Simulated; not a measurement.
Species: methylidyne radical, CH, net charge 0, doublet state. SMILES: [CH]
Structure (B3LYP-D3(BJ)/def2-TZVP minimum search):
```xyz
2

C      0.0000     0.0000    -0.1605
H      0.0000     0.0000     0.9630
```
Charge 0, spin multiplicity 2.

Wanted: enthalpy of formation at 298 K, in kcal/mol. Set-up: UHF or UKS for open shells; non-relativistic; spin-orbit terms left out; six Cartesian d functions in 6-31G* and its kin unless marked 5d. First-principles rows: single points at B3LYP-D3(BJ) geometries, with unscaled harmonic terms from B3LYP/6-31G* at its own minima, enthalpies of formation by atomisation with measured atoms. The PBE/6-31G* solution for CH is spin-contaminated and breaks the axial symmetry: its <S²> is 0.85, against 0.75 for a pure doublet.

```csv
species,coefficient,"E at PBE/6-31G*, Eh","E at wB97X-V/def2-TZVPD, Eh","H(298 K) - E, kcal/mol"
[CH] (CH),+1,-38.41249,-38.48047,6.08
C atom,-1,-37.78288,-37.84665,-
H atom,-1,-0.49743,-0.50049,-
```

The atoms take no thermal term, since their enthalpies of formation at 0 K are used: the result is the sum of coefficient times E, plus the molecule's thermal term, plus number times (enthalpy of formation minus H(298) - H(0)) over the atoms. Measured values of the atoms (G2/97 table in ASE), kcal/mol:

| atom | number | enthalpy of formation of the gas at 0 K | H(298) - H(0) of the element's standard state |
|---|---|---|---|
| C | 1 | 169.98 | 0.25 |
| H | 1 | 51.63 | 1.01 |

Measured values: G2/97 table in ASE (Curtiss et al.); they hold spin-orbit and core effects, anharmonicity.  Value to compare with, the measured value: 142.5 kcal/mol. 1 Eh = 627.5095 kcal/mol.

**Question.** Work the quantity out at each level, and compare with the measured value.

**Answer.** 
- PBE/6-31G*: the sum of coefficient times E is -0.13218 Eh, or -82.94 kcal/mol; the thermal terms add 6.08; the atoms' measured terms add 220.35. Result: 143.5 kcal/mol. Its error against the measured value is 1.0 kcal/mol.
- wB97X-V/def2-TZVPD: the sum of coefficient times E is -0.13333 Eh, or -83.67 kcal/mol; the thermal terms add 6.08; the atoms' measured terms add 220.35. Result: 142.8 kcal/mol. Its error against the measured value is 0.3 kcal/mol.
